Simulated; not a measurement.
**The cluster Na4H5−: a spread of methods and bases**

How do the results and run time of the cluster Na4H5− respond when the settings are drawn wide?

The runs use an electronic-structure code, Gaussian basis; the settings change from run to run.

1 further run of the same task is left out (set aside as unsound or not needed).

### 1 The molecule

An earlier PBE-D4/def2-SVPD relaxation fixed the geometry.

9 atoms, charge -1, spin multiplicity 1.

Atoms are counted from 1 here; the program's logs count them from 0.

Bond lengths: Na1–Na2 3.125 Å, Na1–Na4 3.122 Å, Na1–H5 2.350 Å, Na1–H7 2.193 Å, Na1–H9 2.193 Å, Na2–Na3 3.123 Å, Na2–H5 2.344 Å, Na2–H7 2.194 Å, Na2–H8 2.197 Å, Na3–Na4 3.123 Å, Na3–H5 2.345 Å, Na3–H6 2.195 Å, Na3–H8 2.195 Å, Na4–H5 2.344 Å, Na4–H6 2.197 Å, Na4–H9 2.194 Å. Angles: Na2–Na1–Na4 90.0°, Na2–Na1–H5 48.2°, Na2–Na1–H7 44.6°, Na2–Na1–H9 133.4°, Na4–Na1–H5 48.2°, Na4–Na1–H7 133.3°, Na4–Na1–H9 44.6°, H5–Na1–H7 91.8°, H5–Na1–H9 91.9°, H7–Na1–H9 162.8°, Na1–Na2–Na3 90.0°, Na1–Na2–H5 48.3°, Na1–Na2–H7 44.5°, Na1–Na2–H8 133.3°, Na3–Na2–H5 48.2°, Na3–Na2–H7 133.2°, Na3–Na2–H8 44.6°, H5–Na2–H7 91.9° and more.

### 2 RPBE/x2c-TZVPPall

Set apart from the defaults: unrestricted orbitals, coordinates scaled by 1.25, a point charge of 1.00 e beside it, D3(BJ) with three-body dispersion.

File in.yaml:

```yaml
crystal:
  periodic: [false, false, false]
  atoms:
    - {symbol: Na, position_ang: [-1.537147, -0.614292, 2.212917]}
    - {symbol: Na, position_ang: [-0.144309, 2.681919, 0.645553]}
    - {symbol: Na, position_ang: [1.648647, 0.603492, -2.130425]}
    - {symbol: Na, position_ang: [0.271214, -2.690485, -0.553126]}
    - {symbol: H, position_ang: [0.864135, -0.068388, 0.612373]}
    - {symbol: H, position_ang: [1.488426, -2.019188, -2.921292]}
    - {symbol: H, position_ang: [-2.041807, 2.061320, 2.525198]}
    - {symbol: H, position_ang: [1.083696, 3.260105, -1.741369]}
    - {symbol: H, position_ang: [-1.632866, -3.214482, 1.350184]}
basis:
  gaussian: {orbitals: x2c-TZVPPall, point_charges: [{charge: 1.00, position_ang: [6.503, 0.415, -0.309]}]}
total_charge: -1
magnetization: {spin_polarized: true, initial_magnetization: 0}
hamiltonian: {xc: {name: RPBE}, dispersion: d3bjatm}
scf: {omitted_lower_state_checks: [starts]}
output: {forces: true}
```

Launch:

```sh
dft run in.yaml --threads 4 --pin off --events-out ev --progress --plain --max-ram 3916MiB
```

The program printed, shortened:

```text
Functional definition: RPBE
  name "RPBE"
  cite "Hammer, Hansen & Nørskov, Phys. Rev. B 59, 7413 (1999) doi:10.1103/PhysRevB.59.7413"
  cite "Perdew, Burke & Ernzerhof, Phys. Rev. Lett. 77, 3865 (1996) doi:10.1103/PhysRevLett.77.3865"
[...]
1403 factors; their error is unknown
[...]
mean field -17768.08530059 eV, -652.9650911557 hartree, gradient 3.5e-5 eV, S^2 0.000000; 0 other end points of the search recorded, 0 dependent functions left out
[...]
reference -17768.08537285 eV, -652.9650938115 hartree; 25, 25 occupied and 173, 173 virtual orbitals, 1403 factors
Total energy: -17769.12827557 eV, -653.0034197795 hartree
Relativity: scalar
Atom 0 at    -1.537147    -0.614292     2.212917 Å, force    -0.047806     0.018212    -0.090039 eV/Å
Atom 1 at    -0.144309     2.681919     0.645553 Å, force    -0.148979    -0.110324     0.011293 eV/Å
Atom 2 at     1.648647     0.603492    -2.130425 Å, force    -0.267356    -0.027594     0.065814 eV/Å
Atom 3 at     0.271214    -2.690485    -0.553126 Å, force    -0.171116     0.078900     0.057794 eV/Å
Atom 4 at     0.864135    -0.068388     0.612373 Å, force    -0.078669     0.042730    -0.267825 eV/Å
Atom 5 at     1.488426    -2.019188    -2.921292 Å, force     0.015107     0.397491     0.570576 eV/Å
Atom 6 at    -2.041807     2.061320     2.525198 Å, force     0.515818    -0.370641    -0.431486 eV/Å
Atom 7 at     1.083696     3.260105    -1.741369 Å, force     0.076567    -0.603908     0.343828 eV/Å
Atom 8 at    -1.632866    -3.214482     1.350184 Å, force     0.445372     0.588813    -0.221653 eV/Å
Dipole moment:    -0.417894    -0.112964     0.433129 e Å
Checks for a lower state left out: starts
```

It took 4.1 s on 4 threads of Arm Neoverse V1, shared host.

Largest force 0.771 eV/Å, ⟨S²⟩ 0.000.

### 3 B97/cc-pVTZ-DK

This run has coordinates scaled by 1.25.

in.yaml, as its differences from that of step 2:

```diff
@@ -13,7 +13,4 @@
 basis:
-  gaussian: {orbitals: x2c-TZVPPall, point_charges: [{charge: 1.00, position_ang: [6.503, 0.415, -0.309]}]}
+  gaussian: {orbitals: cc-pVTZ-DK}
 total_charge: -1
-magnetization: {spin_polarized: true, initial_magnetization: 0}
-hamiltonian: {xc: {name: RPBE}, dispersion: d3bjatm}
-scf: {omitted_lower_state_checks: [starts]}
-output: {forces: true}
+hamiltonian: {xc: {name: B97}}
```

Same command.

The program printed, shortened:

```text
Functional definition: B97
  name "B97"
  cite "Becke, J. Chem. Phys. 107, 8554 (1997) doi:10.1063/1.475007"
[...]
      + integral(e_c_pw_opposite_spin*poly(b97_u_opposite, cos0, cos1, cos2))
1268 factors; their error is unknown
[...]
mean field -17764.84985870 eV, -652.8461908593 hartree, gradient 3.6e-5 eV, S^2 0.000000; 0 other end points of the search recorded, 0 dependent functions left out
reference -17764.84990871 eV, -652.8461926974 hartree; 25, 25 occupied and 181, 181 virtual orbitals, 1268 factors
Total energy: -17764.84990871 eV, -652.8461926974 hartree
Relativity: scalar
```

It took 10 s on 4 threads of Arm Neoverse V1, shared host.

### 4 CAM-B3LYP/6-31G*

Set apart from the defaults: coordinates scaled by 1.05.

File in.yaml:

```yaml
crystal:
  periodic: [false, false, false]
  atoms:
    - {symbol: Na, position_ang: [-1.291204, -0.516005, 1.858850]}
    - {symbol: Na, position_ang: [-0.121220, 2.252812, 0.542265]}
    - {symbol: Na, position_ang: [1.384864, 0.506934, -1.789557]}
    - {symbol: Na, position_ang: [0.227820, -2.260008, -0.464626]}
    - {symbol: H, position_ang: [0.725873, -0.057446, 0.514393]}
    - {symbol: H, position_ang: [1.250277, -1.696118, -2.453885]}
    - {symbol: H, position_ang: [-1.715118, 1.731508, 2.121166]}
    - {symbol: H, position_ang: [0.910304, 2.738488, -1.462750]}
    - {symbol: H, position_ang: [-1.371607, -2.700165, 1.134154]}
basis:
  gaussian: {orbitals: "6-31G*"}
total_charge: -1
hamiltonian: {xc: {name: CAM-B3LYP}}
output: {forces: true}
```

The command is unchanged.

The program printed, shortened:

```text
Functional definition: CAM-B3LYP
  name "CAM-B3LYP"
  cite "Yanai, Tew & Handy, Chem. Phys. Lett. 393, 51 (2004) doi:10.1016/j.cplett.2004.06.011"
  cite "Iikura, Tsuneda, Yanai & Hirao, J. Chem. Phys. 115, 3540 (2001) doi:10.1063/1.1383587"
  cite "Becke, Phys. Rev. A 38, 3098 (1988) doi:10.1103/PhysRevA.38.3098"
  cite "Lee, Yang & Parr, Phys. Rev. B 37, 785 (1988) doi:10.1103/PhysRevB.37.785"
  cite "Vosko, Wilk & Nusair, Can. J. Phys. 58, 1200 (1980) doi:10.1139/p80-159"
[...]
  # Exact exchange under (alpha + beta erf(omega r))/r, Becke's under what is left of 1/r.
[...]
796 factors; integrals over basis functions are off by at most 3.8e-4 eV
418 factors; integrals over basis functions are off by at most 3.5e-5 eV
[...]
mean field -17744.03554013 eV, -652.0812787605 hartree, gradient 4.3e-5 eV, S^2 0.000000; 0 other end points of the search recorded, 0 dependent functions left out
[...]
Total energy: -17744.03566643 eV, -652.0812834019 hartree
Atom 0 at    -1.291204    -0.516005     1.858850 Å, force     0.207780     0.084210    -0.298880 eV/Å
Atom 1 at    -0.121220     2.252812     0.542265 Å, force     0.016618    -0.363008    -0.092629 eV/Å
Atom 2 at     1.384864     0.506934    -1.789557 Å, force    -0.224574    -0.080321     0.283754 eV/Å
Atom 3 at     0.227820    -2.260008    -0.464626 Å, force    -0.039655     0.363486     0.068596 eV/Å
Atom 4 at     0.725873    -0.057446     0.514393 Å, force    -0.211612     0.014669    -0.150943 eV/Å
Atom 5 at     1.250277    -1.696118    -2.453885 Å, force    -0.096258     0.181158     0.297071 eV/Å
Atom 6 at    -1.715118     1.731508     2.121166 Å, force     0.221797    -0.189122    -0.200272 eV/Å
Atom 7 at     0.910304     2.738488    -1.462750 Å, force    -0.060336    -0.300710     0.188334 eV/Å
Atom 8 at    -1.371607    -2.700165     1.134154 Å, force     0.186241     0.289637    -0.095030 eV/Å
Dipole moment:     0.376352    -0.030698     0.275618 e Å
```

Run time: 2.1 s. Hardware: 4 threads of Arm Neoverse V1, shared host.

Largest force 0.375 eV/Å.

### 5 All runs side by side

```tsv
level	charge	multiplicity	geometry	functions	energy (eV)	time
RPBE/x2c-TZVPPall	-1	1	scaled, point charge	198	-17769.128	4.1 s
B97/cc-pVTZ-DK	-1	1	scaled	206	-17764.850	10 s
CAM-B3LYP/6-31G*	-1	1	scaled	86	-17744.036	2.1 s
```

### 6 Outcome

```
quantity                    value
    runs                        3
quickest  CAM-B3LYP/6-31G*, 2.1 s
 slowest     B97/cc-pVTZ-DK, 10 s
```

In words: The runs differ in state or geometry as well as level, so their energies can't be set against each other. Run time spans a factor of 5, from CAM-B3LYP/6-31G* to B97/cc-pVTZ-DK. The jobs differ in tasks and options as well as level.
